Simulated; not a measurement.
# SiHS (doublet): the correlation ladder, cc-pVTZ

Aim: climb from Hartree-Fock through coupled cluster for SiHS (doublet) at one geometry and basis, and see what each rung misses.

Method: cc-pVTZ, core rule «outside noble gas», up to 10 orbitals frozen; program: unnamed code, Gaussian basis.

To be run: UHF; CCSD(T) on ROHF; CCSD(T) on UHF; BCCD(T) on ROHF; CCSDT(Q) on ROHF; CCSDT(Q) on UHF.

7 further runs of the same task are left out: 4 for a known fault of the program, 3 set aside as unsound or not needed.

### Step 1. What is computed

The geometry is a PBE0/def2-TZVP stationary point (not a proven minimum) of the parent state, kept for this charge and spin.

3 atoms, charge 0, spin multiplicity 2.

Atoms are counted from 1 here; the program's logs count them from 0.

Bond lengths: Si1–S2 2.172 Å, Si1–H3 1.496 Å. Angles: S2–Si1–H3 117.1°.

In the tables R marks a restricted open-shell determinant and U an unrestricted one; energies count from the table's Hartree-Fock row.

### Step 2. UHF

in.yaml reads:

```yaml
crystal:
  periodic: [false, false, false]
  atoms:
    - {symbol: Si, position_ang: [0.000000, -0.094141, 1.124038]}
    - {symbol: S, position_ang: [0.000000, 0.044996, -1.043902]}
    - {symbol: H, position_ang: [0.000000, 1.191747, 1.888549]}
basis:
  gaussian: {orbitals: cc-pVTZ}
magnetization: {spin_polarized: true, initial_magnetization: 1}
hamiltonian: {xc: hf}
output: {orbitals: {seedname: orbitals}}
```

Started as:

```sh
$ dft run in.yaml --threads 1 --pin off --events-out ev --progress --plain --max-ram 4096MiB --backend cpu
```

The program printed:

```text
Functional definition: HF
  name "HF"
  cite "Fock, Z. Phys. 61, 126 (1930) doi:10.1007/BF01340294"
  parent pbe
  exchange = exact_x
  correlation = 0
774 factors; their error is unknown
mean field evaluation 1: about -18692.5504 eV, gradient 1.5e1 eV
mean field evaluation 2: about -18693.3949 eV, gradient 1.3e1 eV
mean field evaluation 4: about -18694.6578 eV, gradient 8.6e-1 eV
mean field evaluation 8: about -18694.7003 eV, gradient 2.8e-1 eV
mean field evaluation 16: about -18694.7412 eV, gradient 1.6e-1 eV
mean field evaluation 32: about -18695.0549 eV, gradient 4.6e-1 eV
mean field evaluation 64: about -18695.0723 eV, gradient 2.8e-1 eV
mean field evaluation 96: about -18693.9967 eV, gradient 5.6e0 eV
mean field evaluation 128: about -18695.0417 eV, gradient 6.1e-2 eV
mean field evaluation 160: about -18694.9498 eV, gradient 2.9e-1 eV
mean field evaluation 192: about -18694.5110 eV, gradient 1.8e0 eV
mean field evaluation 224: about -18694.9618 eV, gradient 2.2e-1 eV
mean field evaluation 256: about -18695.0395 eV, gradient 3.3e-2 eV
mean field -18695.07785854 eV, -687.0314393224 hartree, gradient 1.4e-5 eV, S^2 1.052806; 6 other end points of the search recorded, 0 dependent functions left out
reference -18695.07785854 eV, -687.0314393224 hartree; 16, 15 occupied and 66, 67 virtual orbitals, 774 factors
Total energy: -18695.07785854 eV, -687.0314393224 hartree
```

It took 9 s on 1 thread of AMD EPYC 7R13, shared host.

From the report: ⟨S²⟩ of the determinant 1.053 (pure doublet: 0.75).

### Step 3. CCSD(T) on ROHF

in.yaml, as its differences from that of step 2:

```diff
@@ -8,4 +8,3 @@
   gaussian: {orbitals: cc-pVTZ}
-magnetization: {spin_polarized: true, initial_magnetization: 1}
-hamiltonian: {xc: hf}
-output: {orbitals: {seedname: orbitals}}
+magnetization: {spin_polarized: false, initial_magnetization: 1}
+correlation: {method: ccsd_t, electrons: outside_noble_gas}
```

The command is unchanged.

The program printed:

```text
Functional definition: HF
  name "HF"
  cite "Fock, Z. Phys. 61, 126 (1930) doi:10.1007/BF01340294"
  parent pbe
  exchange = exact_x
  correlation = 0
482 factors; integrals over basis functions are off by at most 6.8e-4 eV
mean field evaluation 1: about -18692.7397 eV, gradient 2.0e1 eV
mean field evaluation 2: about -18692.7451 eV, gradient 2.0e1 eV
mean field evaluation 4: about -18694.6782 eV, gradient 1.8e0 eV
mean field evaluation 8: about -18694.7178 eV, gradient 2.5e-1 eV
mean field evaluation 16: about -18694.5132 eV, gradient 3.6e0 eV
mean field evaluation 32: about -18694.7201 eV, gradient 1.6e-1 eV
mean field evaluation 64: about -18694.8222 eV, gradient 1.2e-6 eV
mean field evaluation 96: about -18694.0563 eV, gradient 7.7e-1 eV
mean field evaluation 128: about -18693.0852 eV, gradient 2.4e0 eV
mean field evaluation 160: about -18692.5563 eV, gradient 6.1e-2 eV
mean field evaluation 192: about -18691.3480 eV, gradient 4.0e0 eV
mean field evaluation 224: about -18692.5477 eV, gradient 6.3e-1 eV
mean field evaluation 256: about -18680.5677 eV, gradient 2.3e0 eV
mean field evaluation 288: about -18681.0439 eV, gradient 9.5e0 eV
mean field evaluation 320: about -18692.5547 eV, gradient 5.6e-1 eV
mean field evaluation 352: about -18688.4026 eV, gradient 4.6e-2 eV
mean field evaluation 384: about -18692.5559 eV, gradient 1.3e-1 eV
mean field evaluation 416: about -18694.8115 eV, gradient 4.3e-1 eV
mean field evaluation 448: about -18687.5072 eV, gradient 7.8e-1 eV
mean field evaluation 480: about -18694.7168 eV, gradient 6.6e-4 eV
mean field evaluation 512: about -18686.2316 eV, gradient 4.9e0 eV
mean field evaluation 544: about -18688.4966 eV, gradient 5.4e0 eV
mean field evaluation 576: about -18688.2416 eV, gradient 1.1e-3 eV
mean field -18694.82221360 eV, -687.0220445442 hartree, gradient 1.2e-6 eV, S^2 0.750000; 17 other end points of the search recorded, 0 dependent functions left out
mean field evaluation 608: about -18695.0404 eV, gradient 7.4e-3 eV
mean field evaluation 640: about -18694.9740 eV, gradient 6.9e-1 eV
mean field evaluation 672: about -18693.4513 eV, gradient 7.2e0 eV
mean field evaluation 704: about -18694.1123 eV, gradient 2.8e-2 eV
determinant -18694.82221360 eV, -687.0220445442 hartree, with singles and doubles -18703.03294666 eV, -687.3237834188 hartree
determinant -18694.74420752 eV, -687.0191778735 hartree, with singles and doubles -18703.01117089 eV, -687.3229831738 hartree
determinant -18694.71681833 eV, -687.0181713394 hartree, with singles and doubles -18703.05873557 eV, -687.3247311436 hartree
determinant -18693.98013580 eV, -686.9910987557 hartree, with singles and doubles -18701.78890277 eV, -687.2780656490 hartree
determinant -18692.55642467 eV, -686.9387783367 hartree, with singles and doubles -18701.20773690 eV, -687.2567081974 hartree
determinant -18694.82221360 eV, -687.0220445442 hartree, with singles and doubles -18702.98828877 eV, -687.3221422715 hartree
determinant -18694.74420752 eV, -687.0191778735 hartree, with singles and doubles -18702.96965493 eV, -687.3214574907 hartree
determinant -18694.71681833 eV, -687.0181713394 hartree, with singles and doubles -18702.98258277 eV, -687.3219325799 hartree
mean field evaluation 736: about -18694.7093 eV, gradient 1.1e-1 eV
10 core orbitals not correlated: weight in the atoms' cores, before any rotation towards them, 1.000 or more for the frozen orbitals, at most 0.000 for the correlated occupied ones
reference -18694.71681833 eV, -687.0181713394 hartree; 6, 5 occupied and 66, 67 virtual orbitals, 482 factors
second order -7.45969341 eV of doubles, -0.12475343 eV of singles
cycle   1  -8.26576036 eV  change    4.1e-6 eV  update   3.9e-6
perturbative correction -0.52876465 eV, -0.0194317426 hartree
Total energy: -18703.51134334 eV, -687.3413641724 hartree
```

It took 28 s on 1 thread of AMD EPYC 7R13, shared host; peak memory 0.32 GiB.

From the report: correlation -8.7945 eV; T1 0.039; largest double amplitude 0.08.

### Step 4. CCSD(T) on UHF

in.yaml, as its differences from that of step 3:

```diff
@@ -8,3 +8,3 @@
   gaussian: {orbitals: cc-pVTZ}
-magnetization: {spin_polarized: false, initial_magnetization: 1}
+magnetization: {spin_polarized: true, initial_magnetization: 1}
 correlation: {method: ccsd_t, electrons: outside_noble_gas}
```

Launched as before.

The program printed:

```text
Functional definition: HF
  name "HF"
  cite "Fock, Z. Phys. 61, 126 (1930) doi:10.1007/BF01340294"
  parent pbe
  exchange = exact_x
  correlation = 0
482 factors; integrals over basis functions are off by at most 6.8e-4 eV
mean field evaluation 1: about -18692.8254 eV, gradient 1.5e1 eV
mean field evaluation 2: about -18692.8308 eV, gradient 1.5e1 eV
mean field evaluation 4: about -18694.8521 eV, gradient 2.1e0 eV
mean field evaluation 8: about -18694.9884 eV, gradient 2.8e-1 eV
mean field evaluation 16: about -18695.0404 eV, gradient 1.5e-4 eV
mean field evaluation 32: about -18692.8253 eV, gradient 1.5e1 eV
mean field evaluation 64: about -18695.0404 eV, gradient 5.3e-5 eV
mean field evaluation 96: about -18694.8329 eV, gradient 4.1e0 eV
mean field evaluation 128: about -18693.9205 eV, gradient 5.0e0 eV
mean field evaluation 160: about -18693.9065 eV, gradient 3.1e0 eV
mean field evaluation 192: about -18694.8778 eV, gradient 1.4e0 eV
mean field evaluation 224: about -18694.2386 eV, gradient 2.9e-4 eV
mean field evaluation 256: about -18691.9280 eV, gradient 1.3e1 eV
mean field evaluation 288: about -18694.8524 eV, gradient 6.0e-1 eV
mean field evaluation 320: about -18693.3389 eV, gradient 4.1e0 eV
mean field evaluation 352: about -18693.5331 eV, gradient 1.1e0 eV
mean field evaluation 384: about -18693.3200 eV, gradient 2.3e0 eV
mean field evaluation 416: about -18693.4047 eV, gradient 6.7e-1 eV
mean field evaluation 448: about -18694.9374 eV, gradient 3.7e-1 eV
mean field evaluation 480: about -18694.6813 eV, gradient 8.2e-1 eV
mean field evaluation 512: about -18694.0120 eV, gradient 2.7e0 eV
mean field evaluation 544: about -18695.0404 eV, gradient 2.3e-4 eV
mean field evaluation 576: about -18693.9901 eV, gradient 1.7e0 eV
mean field evaluation 608: about -18693.4631 eV, gradient 2.1e-1 eV
mean field evaluation 640: about -18692.6782 eV, gradient 3.3e-2 eV
mean field evaluation 672: about -18694.1123 eV, gradient 1.3e-2 eV
mean field evaluation 704: about -18692.6626 eV, gradient 4.3e0 eV
mean field evaluation 736: about -18693.3228 eV, gradient 3.6e-2 eV
mean field evaluation 768: about -18693.1661 eV, gradient 1.7e0 eV
mean field evaluation 800: about -18693.4672 eV, gradient 8.4e-4 eV
mean field evaluation 832: about -18693.2523 eV, gradient 5.1e0 eV
mean field evaluation 864: about -18695.0404 eV, gradient 1.5e-2 eV
mean field evaluation 896: about -18692.0355 eV, gradient 1.1e1 eV
mean field evaluation 928: about -18693.3210 eV, gradient 2.4e-1 eV
mean field evaluation 960: about -18694.1042 eV, gradient 8.5e-2 eV
mean field -18695.07866440 eV, -687.0314689372 hartree, gradient 8.9e-6 eV, S^2 1.052805; 25 other end points of the search recorded, 0 dependent functions left out
determinant -18695.07866440 eV, -687.0314689372 hartree, with singles and doubles -18702.97719850 eV, -687.3217347114 hartree
determinant -18695.04036900 eV, -687.0300616074 hartree, with singles and doubles -18703.05840318 eV, -687.3247189285 hartree
determinant -18694.96440719 eV, -687.0272700622 hartree, with singles and doubles -18702.86449422 eV, -687.3175929056 hartree
determinant -18694.91836648 eV, -687.0255780973 hartree, with singles and doubles -18702.99518943 eV, -687.3223958659 hartree
determinant -18694.45364133 eV, -687.0084997629 hartree, with singles and doubles -18701.68578368 eV, -687.2742760925 hartree
determinant -18694.23861160 eV, -687.0005975661 hartree, with singles and doubles -18701.32601604 eV, -687.2610548753 hartree
determinant -18694.11226063 eV, -686.9959542539 hartree, with singles and doubles -18701.79056602 eV, -687.2781267722 hartree
determinant -18693.46718737 eV, -686.9722482488 hartree, with singles and doubles -18701.01653029 eV, -687.2496814839 hartree
determinant -18693.44947231 eV, -686.9715972323 hartree, with singles and doubles -18701.49948621 eV, -687.2674297864 hartree
determinant -18693.32289136 eV, -686.9669454683 hartree, with singles and doubles -18700.60004961 eV, -687.2343761012 hartree
determinant -18693.26341792 eV, -686.9647598596 hartree, with singles and doubles -18700.57648018 eV, -687.2335099405 hartree
determinant -18692.67865781 eV, -686.9432703217 hartree, with singles and doubles -18701.16449072 eV, -687.2551189294 hartree
determinant -18695.07866440 eV, -687.0314689372 hartree, with singles and doubles -18702.96414395 eV, -687.3212549656 hartree
determinant -18695.04036900 eV, -687.0300616074 hartree, with singles and doubles -18703.00316249 eV, -687.3226888706 hartree
determinant -18694.96440719 eV, -687.0272700622 hartree, with singles and doubles -18702.89966096 eV, -687.3188852594 hartree
determinant -18694.91836648 eV, -687.0255780973 hartree, with singles and doubles -18702.96381577 eV, -687.3212429055 hartree
10 core orbitals not correlated: weight in the atoms' cores, before any rotation towards them, 1.000 or more for the frozen orbitals, at most 0.000 for the correlated occupied ones
reference -18695.04036900 eV, -687.0300616074 hartree; 6, 5 occupied and 66, 67 virtual orbitals, 482 factors
second order -6.90269364 eV of doubles, -0.00000000 eV of singles
cycle   1  -7.96279376 eV  change   -2.7e-7 eV  update   2.7e-6
perturbative correction -0.47828119 eV, -0.0175765094 hartree
Total energy: -18703.48144395 eV, -687.3402653901 hartree
```

It took 51 s on 1 thread of AMD EPYC 7R13, shared host; peak memory 0.32 GiB.

From the report: ⟨S²⟩ of the determinant 0.808 (pure doublet: 0.75); correlation -8.4411 eV; T1 0.059; largest double amplitude 0.09.

### Step 5. BCCD(T) on ROHF

in.yaml, as its differences from that of step 4:

```diff
@@ -8,3 +8,3 @@
   gaussian: {orbitals: cc-pVTZ}
-magnetization: {spin_polarized: true, initial_magnetization: 1}
-correlation: {method: ccsd_t, electrons: outside_noble_gas}
+magnetization: {spin_polarized: false, initial_magnetization: 1}
+correlation: {method: bccd_t, electrons: outside_noble_gas}
```

Started as:

```sh
$ dft run in.yaml --threads 2 --pin off --events-out ev --progress --plain --max-ram 24576MiB --backend cuda --devices 0, --max-vram 18GiB
```

The program printed:

```text
Functional definition: HF
  name "HF"
  cite "Fock, Z. Phys. 61, 126 (1930) doi:10.1007/BF01340294"
  parent pbe
  exchange = exact_x
  correlation = 0
482 factors; integrals over basis functions are off by at most 6.8e-4 eV
mean field evaluation 1: about -18692.7397 eV, gradient 2.0e1 eV
mean field evaluation 2: about -18692.7451 eV, gradient 2.0e1 eV
mean field evaluation 4: about -18694.6782 eV, gradient 1.8e0 eV
mean field evaluation 8: about -18694.7178 eV, gradient 2.5e-1 eV
mean field evaluation 16: about -18694.5132 eV, gradient 3.6e0 eV
mean field evaluation 32: about -18694.7201 eV, gradient 1.6e-1 eV
mean field evaluation 64: about -18694.8222 eV, gradient 1.2e-6 eV
mean field evaluation 96: about -18694.0563 eV, gradient 7.8e-1 eV
mean field evaluation 128: about -18692.5564 eV, gradient 2.1e-3 eV
mean field evaluation 160: about -18692.5568 eV, gradient 1.8e-1 eV
mean field evaluation 192: about -18690.5593 eV, gradient 4.4e0 eV
mean field evaluation 224: about -18692.4179 eV, gradient 2.6e0 eV
mean field evaluation 256: about -18682.1277 eV, gradient 1.6e1 eV
mean field evaluation 288: about -18679.9103 eV, gradient 4.0e0 eV
mean field evaluation 320: about -18692.4199 eV, gradient 1.7e1 eV
mean field evaluation 352: about -18688.4072 eV, gradient 7.4e-1 eV
mean field evaluation 384: about -18692.5295 eV, gradient 1.1e0 eV
mean field evaluation 416: about -18694.4028 eV, gradient 4.5e0 eV
mean field evaluation 448: about -18687.8186 eV, gradient 1.5e0 eV
mean field evaluation 480: about -18694.7168 eV, gradient 1.2e-2 eV
mean field evaluation 512: about -18686.0355 eV, gradient 1.6e0 eV
mean field evaluation 544: about -18690.6356 eV, gradient 4.4e-4 eV
mean field evaluation 576: about -18688.2416 eV, gradient 2.3e-2 eV
mean field -18694.82221360 eV, -687.0220445442 hartree, gradient 1.2e-6 eV, S^2 0.750000; 17 other end points of the search recorded, 0 dependent functions left out
mean field evaluation 608: about -18695.0394 eV, gradient 1.1e-1 eV
mean field evaluation 640: about -18695.0262 eV, gradient 4.9e-1 eV
mean field evaluation 672: about -18693.5121 eV, gradient 9.9e0 eV
mean field evaluation 704: about -18695.0404 eV, gradient 2.4e-4 eV
determinant -18694.82221360 eV, -687.0220445442 hartree, with singles and doubles -18703.03294364 eV, -687.3237833077 hartree
determinant -18694.74420752 eV, -687.0191778735 hartree, with singles and doubles -18703.01116887 eV, -687.3229830996 hartree
determinant -18694.71681833 eV, -687.0181713394 hartree, with singles and doubles -18703.05873349 eV, -687.3247310671 hartree
determinant -18693.98013580 eV, -686.9910987557 hartree, with singles and doubles -18701.78889953 eV, -687.2780655299 hartree
determinant -18692.55642467 eV, -686.9387783367 hartree, with singles and doubles -18701.20773638 eV, -687.2567081782 hartree
determinant -18694.82221360 eV, -687.0220445442 hartree, with singles and doubles -18702.98828576 eV, -687.3221421609 hartree
determinant -18694.74420752 eV, -687.0191778735 hartree, with singles and doubles -18702.96965169 eV, -687.3214573716 hartree
determinant -18694.71681833 eV, -687.0181713394 hartree, with singles and doubles -18702.98257988 eV, -687.3219324736 hartree
mean field evaluation 736: about -18694.7168 eV, gradient 2.6e-3 eV
10 core orbitals not correlated: weight in the atoms' cores, before any rotation towards them, 1.000 or more for the frozen orbitals, at most 0.000 for the correlated occupied ones
reference -18694.71681833 eV, -687.0181713394 hartree; 6, 5 occupied and 66, 67 virtual orbitals, 482 factors
second order -7.45969341 eV of doubles, -0.12475343 eV of singles
cycle   1  -8.23107910 eV  change    3.5e-2 eV  update   3.0e-2
cycle   2  -8.24248454 eV  change   -1.1e-2 eV  update   1.3e-2
cycle   3  -8.24513068 eV  change   -2.6e-3 eV  update   4.8e-3
cycle   4  -8.24134880 eV  change    3.8e-3 eV  update   1.9e-3
cycle   5  -8.24157836 eV  change   -2.3e-4 eV  update   1.4e-3
cycle   6  -8.24170389 eV  change   -1.3e-4 eV  update   1.0e-3
cycle   7  -8.24112419 eV  change    5.8e-4 eV  update   7.4e-4
cycle   8  -8.24094565 eV  change    1.8e-4 eV  update   4.1e-4
cycle   9  -8.24078887 eV  change    1.6e-4 eV  update   2.0e-4
cycle  10  -8.24074179 eV  change    4.7e-5 eV  update   9.6e-5
cycle  11  -8.24074895 eV  change   -7.2e-6 eV  update   6.0e-5
cycle  12  -8.24072486 eV  change    2.4e-5 eV  update   3.8e-5
cycle  13  -8.24072218 eV  change    2.7e-6 eV  update   2.2e-5
cycle  14  -8.24072034 eV  change    1.8e-6 eV  update   1.1e-5
perturbative correction -0.54683524 eV, -0.0200958245 hartree
Total energy: -18703.50437392 eV, -687.3411080509 hartree
```

Run time: 8 s. Hardware: 1 × H100 (card shared with other runs) with 2 threads of AMD EPYC 7R13, shared host; peak host memory 0.79 GiB.

From the report: correlation -8.7876 eV; largest double amplitude 0.08.

[end of part 1 of 2]
